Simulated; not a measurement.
**CHN (singlet): B3LYP, r2SCANh, wB97M-V over a scan of the scale of all distances, 6-31G**

How well do these functionals follow the top wave-function level for CHN (singlet) over a scan of the scale of all distances?

Program: an electronic-structure code, Gaussian basis. Level of theory: 6-31G, all electrons in the functionals. These are calculated values, not measurements.

The runs, in order: B3LYP, r2SCANh, wB97M-V, at 0.869; 1.000; 1.111; 1.275; 1.523; 1.732; 2.032; 2.444.

11 further runs of the same task are left out: 1 for a known fault of the program, 7 that didn't finish, 3 set aside as unsound or not needed.

## 1. The system

The geometry derives from a PBE0/def2-TZVP stationary point (not a proven minimum). All distances are scaled together.

3 atoms, charge 0, spin multiplicity 1.

Atoms are counted from 1 here; the program's logs count them from 0.

Bond lengths: N1–C2 1.146 Å, C2–H3 1.069 Å. Angles: N1–C2–H3 180.0°.

As a file:

```xyz
3
CHN
N     0.0000    0.0000    1.1200
C     0.0000    0.0000   -0.0256
H     0.0000    0.0000   -1.0944
```

No dispersion term is added; wB97M-V holds VV10 nonlocal correlation. B3LYP takes the VWN-RPA correlation.

The geometry shown and the zero of energy belong to the point 1.000. The yardstick, FCI, and other wave-function levels (R restricted, U unrestricted, valence and pair active spaces) come from earlier runs.

## 2. B3LYP, 0.869

in.yaml reads:

```yaml
crystal:
  periodic: [false, false, false]
  atoms:
    - {symbol: N, position_ang: [0.000000, 0.000000, 0.973262]}
    - {symbol: C, position_ang: [0.000000, 0.000000, -0.022270]}
    - {symbol: H, position_ang: [0.000000, 0.000000, -0.950992]}
basis:
  gaussian: {orbitals: 6-31G}
hamiltonian: {xc: {name: B3LYP}}
```

Command:

```
$ dft run in.yaml --threads 1 --pin off --events-out ev --progress --plain --max-ram 2393MiB
```

Output, shortened:

```text
Functional definition: B3LYP
  name "B3LYP"
  cite "Stephens, Devlin, Chabalowski & Frisch, J. Phys. Chem. 98, 11623 (1994) doi:10.1021/j100096a001"
  cite "Becke, Phys. Rev. A 38, 3098 (1988) doi:10.1103/PhysRevA.38.3098"
  cite "Lee, Yang & Parr, Phys. Rev. B 37, 785 (1988) doi:10.1103/PhysRevB.37.785"
  cite "Vosko, Wilk & Nusair, Can. J. Phys. 58, 1200 (1980) doi:10.1139/p80-159"
[...]
291 factors; integrals over basis functions are off by at most 2.1e-4 eV
[...]
a density is far from that of the atoms, so the factors are made again for it
314 factors; integrals over basis functions are off by at most 2.6e-5 eV
[...]
mean field -2538.25313884 eV, -93.2790823626 hartree, gradient 2.4e-6 eV, S^2 0.000000; 0 other end points of the search recorded, 0 dependent functions left out
reference -2538.25324761 eV, -93.2790863599 hartree; 7, 7 occupied and 13, 13 virtual orbitals, 314 factors
Total energy: -2538.25324761 eV, -93.2790863599 hartree
```

It took 0.42 s on 1 thread of Arm Neoverse V1, shared host.

## 3. B3LYP, 1.000

in.yaml reads:

```yaml
crystal:
  periodic: [false, false, false]
  atoms:
    - {symbol: N, position_ang: [0.000000, 0.000000, 1.119979]}
    - {symbol: C, position_ang: [0.000000, 0.000000, -0.025627]}
    - {symbol: H, position_ang: [0.000000, 0.000000, -1.094352]}
basis:
  gaussian: {orbitals: 6-31G}
hamiltonian: {xc: {name: B3LYP}}
```

Launched as before.

Output, shortened:

```text
Functional definition: B3LYP
  name "B3LYP"
  cite "Stephens, Devlin, Chabalowski & Frisch, J. Phys. Chem. 98, 11623 (1994) doi:10.1021/j100096a001"
  cite "Becke, Phys. Rev. A 38, 3098 (1988) doi:10.1103/PhysRevA.38.3098"
  cite "Lee, Yang & Parr, Phys. Rev. B 37, 785 (1988) doi:10.1103/PhysRevB.37.785"
  cite "Vosko, Wilk & Nusair, Can. J. Phys. 58, 1200 (1980) doi:10.1139/p80-159"
[...]
291 factors; integrals over basis functions are off by at most 2.2e-4 eV
[...]
a density is far from that of the atoms, so the factors are made again for it
314 factors; integrals over basis functions are off by at most 3.7e-5 eV
[...]
mean field -2541.30577872 eV, -93.3912648091 hartree, gradient 9.3e-6 eV, S^2 0.000000; 0 other end points of the search recorded, 0 dependent functions left out
reference -2541.30589712 eV, -93.3912691600 hartree; 7, 7 occupied and 13, 13 virtual orbitals, 314 factors
Total energy: -2541.30589712 eV, -93.3912691600 hartree
```

Run time: 0.42 s. Hardware: 1 thread of Arm Neoverse V1, shared host.

## 4. B3LYP, 1.111

in.yaml reads:

```yaml
crystal:
  periodic: [false, false, false]
  atoms:
    - {symbol: N, position_ang: [0.000000, 0.000000, 1.244297]}
    - {symbol: C, position_ang: [0.000000, 0.000000, -0.028472]}
    - {symbol: H, position_ang: [0.000000, 0.000000, -1.215825]}
basis:
  gaussian: {orbitals: 6-31G}
magnetization: {spin_polarized: true, initial_magnetization: 0}
hamiltonian: {xc: {name: B3LYP}}
```

Same command.

Output, shortened:

```text
Functional definition: B3LYP
  name "B3LYP"
  cite "Stephens, Devlin, Chabalowski & Frisch, J. Phys. Chem. 98, 11623 (1994) doi:10.1021/j100096a001"
  cite "Becke, Phys. Rev. A 38, 3098 (1988) doi:10.1103/PhysRevA.38.3098"
  cite "Lee, Yang & Parr, Phys. Rev. B 37, 785 (1988) doi:10.1103/PhysRevB.37.785"
  cite "Vosko, Wilk & Nusair, Can. J. Phys. 58, 1200 (1980) doi:10.1139/p80-159"
[...]
291 factors; integrals over basis functions are off by at most 2.1e-4 eV
[...]
a density is far from that of the atoms, so the factors are made again for it
310 factors; integrals over basis functions are off by at most 4.7e-5 eV
[...]
mean field -2540.60431576 eV, -93.3654865209 hartree, gradient 7.2e-6 eV, S^2 0.000000; 0 other end points of the search recorded, 0 dependent functions left out
reference -2540.60444038 eV, -93.3654911006 hartree; 7, 7 occupied and 13, 13 virtual orbitals, 310 factors
Total energy: -2540.60444038 eV, -93.3654911006 hartree
```

It took 0.66 s on 1 thread of Arm Neoverse V1, shared host.

From the report: ⟨S²⟩ of the determinant 0.000 (pure singlet: 0.00).

From 1.000: +0.701 eV.

## 5. B3LYP, 1.275

in.yaml reads:

```yaml
crystal:
  periodic: [false, false, false]
  atoms:
    - {symbol: N, position_ang: [0.000000, 0.000000, 1.427973]}
    - {symbol: C, position_ang: [0.000000, 0.000000, -0.032674]}
    - {symbol: H, position_ang: [0.000000, 0.000000, -1.395299]}
basis:
  gaussian: {orbitals: 6-31G}
magnetization: {spin_polarized: true, initial_magnetization: 0}
hamiltonian: {xc: {name: B3LYP}}
```

The command is unchanged.

Output, shortened:

```text
Functional definition: B3LYP
  name "B3LYP"
  cite "Stephens, Devlin, Chabalowski & Frisch, J. Phys. Chem. 98, 11623 (1994) doi:10.1021/j100096a001"
  cite "Becke, Phys. Rev. A 38, 3098 (1988) doi:10.1103/PhysRevA.38.3098"
  cite "Lee, Yang & Parr, Phys. Rev. B 37, 785 (1988) doi:10.1103/PhysRevB.37.785"
  cite "Vosko, Wilk & Nusair, Can. J. Phys. 58, 1200 (1980) doi:10.1139/p80-159"
[...]
291 factors; integrals over basis functions are off by at most 2.4e-4 eV
[...]
mean field -2537.59210460 eV, -93.2547898023 hartree, gradient 6.4e-6 eV, S^2 0.000000; 1 other end points of the search recorded, 0 dependent functions left out
reference -2537.59223579 eV, -93.2547946237 hartree; 7, 7 occupied and 13, 13 virtual orbitals, 291 factors
Total energy: -2537.59223579 eV, -93.2547946237 hartree
```

Wall time 0.48 s (1 thread of Arm Neoverse V1, shared host).

From the report: ⟨S²⟩ of the determinant 0.000 (pure singlet: 0.00).

From 1.000: +3.714 eV.

## 6. B3LYP, 1.523

in.yaml reads:

```yaml
crystal:
  periodic: [false, false, false]
  atoms:
    - {symbol: N, position_ang: [0.000000, 0.000000, 1.705728]}
    - {symbol: C, position_ang: [0.000000, 0.000000, -0.039030]}
    - {symbol: H, position_ang: [0.000000, 0.000000, -1.666698]}
basis:
  gaussian: {orbitals: 6-31G}
magnetization: {spin_polarized: true, initial_magnetization: 0}
hamiltonian: {xc: {name: B3LYP}}
```

Same command.

Output, shortened:

```text
Functional definition: B3LYP
  name "B3LYP"
  cite "Stephens, Devlin, Chabalowski & Frisch, J. Phys. Chem. 98, 11623 (1994) doi:10.1021/j100096a001"
  cite "Becke, Phys. Rev. A 38, 3098 (1988) doi:10.1103/PhysRevA.38.3098"
  cite "Lee, Yang & Parr, Phys. Rev. B 37, 785 (1988) doi:10.1103/PhysRevB.37.785"
  cite "Vosko, Wilk & Nusair, Can. J. Phys. 58, 1200 (1980) doi:10.1139/p80-159"
[...]
291 factors; integrals over basis functions are off by at most 2.7e-4 eV
[...]
mean field -2533.17416292 eV, -93.0924334400 hartree, gradient 1.4e-5 eV, S^2 1.128828; 4 other end points of the search recorded, 0 dependent functions left out
reference -2533.17430853 eV, -93.0924387912 hartree; 7, 7 occupied and 13, 13 virtual orbitals, 291 factors
Total energy: -2533.17430853 eV, -93.0924387912 hartree
```

Run time: 1.3 s. Hardware: 1 thread of Arm Neoverse V1, shared host.

From the report: ⟨S²⟩ of the determinant 1.129 (pure singlet: 0.00). The determinant is far from a pure spin state, so its energy mixes those of several spin states (harmless only where they are near-degenerate, as at dissociation).

From 1.000: +8.132 eV.

## 7. B3LYP, 1.732

in.yaml reads:

```yaml
crystal:
  periodic: [false, false, false]
  atoms:
    - {symbol: N, position_ang: [0.000000, 0.000000, 1.939804]}
    - {symbol: C, position_ang: [0.000000, 0.000000, -0.044386]}
    - {symbol: H, position_ang: [0.000000, 0.000000, -1.895418]}
basis:
  gaussian: {orbitals: 6-31G}
magnetization: {spin_polarized: true, initial_magnetization: 0}
hamiltonian: {xc: {name: B3LYP}}
```

Launched as before.

Output, shortened:

```text
Functional definition: B3LYP
  name "B3LYP"
  cite "Stephens, Devlin, Chabalowski & Frisch, J. Phys. Chem. 98, 11623 (1994) doi:10.1021/j100096a001"
  cite "Becke, Phys. Rev. A 38, 3098 (1988) doi:10.1103/PhysRevA.38.3098"
  cite "Lee, Yang & Parr, Phys. Rev. B 37, 785 (1988) doi:10.1103/PhysRevB.37.785"
  cite "Vosko, Wilk & Nusair, Can. J. Phys. 58, 1200 (1980) doi:10.1139/p80-159"
[...]
291 factors; integrals over basis functions are off by at most 1.9e-4 eV
[...]
mean field -2530.76973206 eV, -93.0040722360 hartree, gradient 2.9e-5 eV, S^2 1.954367; 3 other end points of the search recorded, 0 dependent functions left out
reference -2530.76989572 eV, -93.0040782501 hartree; 7, 7 occupied and 13, 13 virtual orbitals, 291 factors
Total energy: -2530.76989572 eV, -93.0040782501 hartree
```

Wall time 1.1 s (1 thread of Arm Neoverse V1, shared host).

From the report: ⟨S²⟩ of the determinant 1.954 (pure singlet: 0.00). The determinant is far from a pure spin state, so its energy mixes those of several spin states (harmless only where they are near-degenerate, as at dissociation).

From 1.000: +10.536 eV.

## 8. B3LYP, 2.032

in.yaml reads:

```yaml
crystal:
  periodic: [false, false, false]
  atoms:
    - {symbol: N, position_ang: [0.000000, 0.000000, 2.275797]}
    - {symbol: C, position_ang: [0.000000, 0.000000, -0.052074]}
    - {symbol: H, position_ang: [0.000000, 0.000000, -2.223723]}
basis:
  gaussian: {orbitals: 6-31G}
magnetization: {spin_polarized: true, initial_magnetization: 0}
hamiltonian: {xc: {name: B3LYP}}
```

Launched as before.

Output, shortened:

```text
Functional definition: B3LYP
  name "B3LYP"
  cite "Stephens, Devlin, Chabalowski & Frisch, J. Phys. Chem. 98, 11623 (1994) doi:10.1021/j100096a001"
  cite "Becke, Phys. Rev. A 38, 3098 (1988) doi:10.1103/PhysRevA.38.3098"
  cite "Lee, Yang & Parr, Phys. Rev. B 37, 785 (1988) doi:10.1103/PhysRevB.37.785"
  cite "Vosko, Wilk & Nusair, Can. J. Phys. 58, 1200 (1980) doi:10.1139/p80-159"
[...]
291 factors; integrals over basis functions are off by at most 1.6e-4 eV
[...]
mean field -2529.31964578 eV, -92.9507825479 hartree, gradient 2.1e-6 eV, S^2 2.770371; 3 other end points of the search recorded, 0 dependent functions left out
reference -2529.31982859 eV, -92.9507892662 hartree; 7, 7 occupied and 13, 13 virtual orbitals, 291 factors
Total energy: -2529.31982859 eV, -92.9507892662 hartree
```

It took 1.1 s on 1 thread of Arm Neoverse V1, shared host.

From the report: ⟨S²⟩ of the determinant 2.770 (pure singlet: 0.00). The determinant is far from a pure spin state, so its energy mixes those of several spin states (harmless only where they are near-degenerate, as at dissociation).

From 1.000: +11.986 eV.

## 9. B3LYP, 2.444

in.yaml reads:

```yaml
crystal:
  periodic: [false, false, false]
  atoms:
    - {symbol: N, position_ang: [0.000000, 0.000000, 2.737229]}
    - {symbol: C, position_ang: [0.000000, 0.000000, -0.062632]}
    - {symbol: H, position_ang: [0.000000, 0.000000, -2.674596]}
basis:
  gaussian: {orbitals: 6-31G}
magnetization: {spin_polarized: true, initial_magnetization: 0}
hamiltonian: {xc: {name: B3LYP}}
```

Same command.

Output, shortened:

```text
Functional definition: B3LYP
  name "B3LYP"
  cite "Stephens, Devlin, Chabalowski & Frisch, J. Phys. Chem. 98, 11623 (1994) doi:10.1021/j100096a001"
  cite "Becke, Phys. Rev. A 38, 3098 (1988) doi:10.1103/PhysRevA.38.3098"
  cite "Lee, Yang & Parr, Phys. Rev. B 37, 785 (1988) doi:10.1103/PhysRevB.37.785"
  cite "Vosko, Wilk & Nusair, Can. J. Phys. 58, 1200 (1980) doi:10.1139/p80-159"
[...]
291 factors; integrals over basis functions are off by at most 2.0e-4 eV
[...]
mean field -2528.83692163 eV, -92.9330427628 hartree, gradient 9.2e-6 eV, S^2 2.975178; 3 other end points of the search recorded, 0 dependent functions left out
reference -2528.83712314 eV, -92.9330501681 hartree; 7, 7 occupied and 13, 13 virtual orbitals, 291 factors
Total energy: -2528.83712314 eV, -92.9330501681 hartree
```

Run time: 1.2 s. Hardware: 1 thread of Arm Neoverse V1, shared host.

From the report: ⟨S²⟩ of the determinant 2.975 (pure singlet: 0.00). The determinant is far from a pure spin state, so its energy mixes those of several spin states (harmless only where they are near-degenerate, as at dissociation).

From 1.000: +12.469 eV.

## 10. r2SCANh, 0.869

in.yaml reads:

```yaml
crystal:
  periodic: [false, false, false]
  atoms:
    - {symbol: N, position_ang: [0.000000, 0.000000, 0.973262]}
    - {symbol: C, position_ang: [0.000000, 0.000000, -0.022270]}
    - {symbol: H, position_ang: [0.000000, 0.000000, -0.950992]}
basis:
  gaussian: {orbitals: 6-31G}
hamiltonian: {xc: {name: r2SCANh}}
```

The command is unchanged.

Output, shortened:

```text
Functional definition: r2SCANh
  name "r2SCANh"
  cite "Bursch, Neugebauer, Ehlert & Grimme, J. Chem. Phys. 156, 134105 (2022) doi:10.1063/5.0086040"
  cite "Furness, Kaplan, Ning, Perdew & Sun, J. Phys. Chem. Lett. 11, 8208 (2020) doi:10.1021/acs.jpclett.0c02405"
  cite "Furness, Kaplan, Ning, Perdew & Sun, J. Phys. Chem. Lett. 11, 9248 (2020) doi:10.1021/acs.jpclett.0c03077"
  parent r2scan
[...]
291 factors; integrals over basis functions are off by at most 2.1e-4 eV
[...]
a density is far from that of the atoms, so the factors are made again for it
314 factors; integrals over basis functions are off by at most 2.6e-5 eV
[...]
mean field -2536.47384429 eV, -93.2136944941 hartree, gradient 4.4e-6 eV, S^2 0.000000; 0 other end points of the search recorded, 0 dependent functions left out
reference -2536.47384720 eV, -93.2136946010 hartree; 7, 7 occupied and 13, 13 virtual orbitals, 314 factors
Total energy: -2536.47384720 eV, -93.2136946010 hartree
```

Wall time 0.9 s (1 thread of Arm Neoverse V1, shared host).

## 11. r2SCANh, 1.000

in.yaml reads:

```yaml
crystal:
  periodic: [false, false, false]
  atoms:
    - {symbol: N, position_ang: [0.000000, 0.000000, 1.119979]}
    - {symbol: C, position_ang: [0.000000, 0.000000, -0.025627]}
    - {symbol: H, position_ang: [0.000000, 0.000000, -1.094352]}
basis:
  gaussian: {orbitals: 6-31G}
hamiltonian: {xc: {name: r2SCANh}}
```

Same command.

Output, shortened:

```text
Functional definition: r2SCANh
  name "r2SCANh"
  cite "Bursch, Neugebauer, Ehlert & Grimme, J. Chem. Phys. 156, 134105 (2022) doi:10.1063/5.0086040"
  cite "Furness, Kaplan, Ning, Perdew & Sun, J. Phys. Chem. Lett. 11, 8208 (2020) doi:10.1021/acs.jpclett.0c02405"
  cite "Furness, Kaplan, Ning, Perdew & Sun, J. Phys. Chem. Lett. 11, 9248 (2020) doi:10.1021/acs.jpclett.0c03077"
  parent r2scan
[...]
291 factors; integrals over basis functions are off by at most 2.2e-4 eV
[...]
a density is far from that of the atoms, so the factors are made again for it
315 factors; integrals over basis functions are off by at most 3.6e-5 eV
[...]
mean field -2539.52481775 eV, -93.3258157004 hartree, gradient 4.0e-6 eV, S^2 0.000000; 0 other end points of the search recorded, 0 dependent functions left out
reference -2539.52482073 eV, -93.3258158100 hartree; 7, 7 occupied and 13, 13 virtual orbitals, 315 factors
Total energy: -2539.52482073 eV, -93.3258158100 hartree
```

Run time: 0.9 s. Hardware: 1 thread of Arm Neoverse V1, shared host.

[end of part 1 of 3]
